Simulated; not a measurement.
Computed properties of InAs

InAs:
Space group F-43m (No. 216); a = 6.026 Å, b = 6.026 Å, c = 6.026 Å, α = 90.00°, β = 90.00°, γ = 90.00°

```
atom  site  symmetry       x       y       z
----  ----  --------  ------  ------  ------
In      4d      -43m  0.7500  0.7500  0.7500
As      4a      -43m  0.0000  0.0000  0.0000
```
(The calculation used a cell of 2 atoms; values per cell refer to that cell.)

Space group F-43m (No. 216), zinc blende; conventional cell a = 6.0256 Å, b = 6.0256 Å, c = 6.0256 Å, α = 90.00°, β = 90.00°, γ = 90.00°.

Method: LDA in a plane-wave PAW code. The cell and atoms are relaxed at this level. Other levels are named where they apply.

**Cell and energy**

```yaml
volume_per_atom: 27.35 Å³
density: 5.76 g/cm³
Formation energy from the elements (no fitted shifts): -205 meV/atom
```

**Electronic structure**

```yaml
electronic_character: no gap, with almost no states at the Fermi level (zero-gap or semimetallic)
Density of states at the Fermi level: 0.00 states/eV per atom (mean over ±0.08 eV)
```

**Mechanics**

```yaml
Bulk modulus (Birch–Murnaghan fit): 60.0 GPa
Pressure derivative B′: 4.7
Elastic constants (relaxed ions, GPa): C11 = 84.4, C12 = 47.9, C44 = 37.9
mechanical_stability: stable (all eigenvalues of C positive)
hill_bulk_and_shear_moduli: 60.0 and 28.3 GPa
Young's modulus: 73.3 GPa
Poisson's ratio: 0.30
debye_temperature_from_the_elastic_constants: 244 K
```

**Phonons**

```yaml
highest_zone_centre_frequency: 215 cm^-1
zone_centre_stability: no imaginary mode at Γ
```

Measured values beside these (the calculation is for a static lattice, so differences also hold thermal and zero-point effects unless the basis says static lattice):

| quantity | measured | LDA | basis and source |
|---|---|---|---|
| gap (eV) | 0.44 | 0.00 (no spin–orbit coupling) | E0, Γ; static lattice; as given in arXiv:2302.06325 |
| a (Å) | 6.047 | 6.026 | static lattice; 0 K; static lattice: zero-point anharmonic expansion removed; as given in Daniel Mejia-Rodriguez, S. B. Trickey, Physical review. B. (2018), arXiv:1807.09216 |
| B₀ (GPa) | 58.6 | 60.0 | static lattice; 0 K; 0 K value with the zero-point phonon effect removed; as given in Daniel Mejia-Rodriguez, S. B. Trickey, Physical review. B. (2018), arXiv:1807.09216 |
| G_Hill (GPa) | 29.5 | 28.3 | temperature not stated; as given in Cormac Toher, Corey Oses, Jose J. Plata et al., Physical Review Materials (2017), arXiv:1611.05714 |
| C11 (GPa) | 83.3 | 84.4 | temperature not stated; as given in arXiv:1811.08464 |
| C12 (GPa) | 45.0 | 47.9 | temperature not stated; as given in M. Råsander, M. A. Moram, The Journal of Chemical Physics (2015), arXiv:1505.02379 |
| C44 (GPa) | 39.6 | 37.9 | temperature not stated; as given in arXiv:1811.08464 |
| ω_TO (cm⁻¹) | 217 | 215 | room temperature; as given in arXiv:1704.04770 |
| ΔH_f (eV/atom) | -0.31 | -0.21 | room temperature; 298 K; as given in Yubo Zhang, Daniil A. Kitchaev, Julia Yang et al., npj Computational Materials (2018), doi:10.1038/s41524-018-0065-z |

Symmetry was held in the LDA relaxation. As this level gives no gap, shear constants depend on the k-mesh and smearing (Fermi–Dirac, 0.1 eV here). As this level gives no gap, phonon frequencies hold no LO–TO term and depend on the k-mesh and smearing (Fermi–Dirac, 0.1 eV here). The references are the lowest solids computed at this level, not always the standard phases. Spin–orbit coupling is left out wherever it is not named.

Potentials: the earlier of the program's two PAW sets. The files were generated under PBE; for other functionals the program regenerates the frozen cores, and for LDA and PBEsol the local potential too.
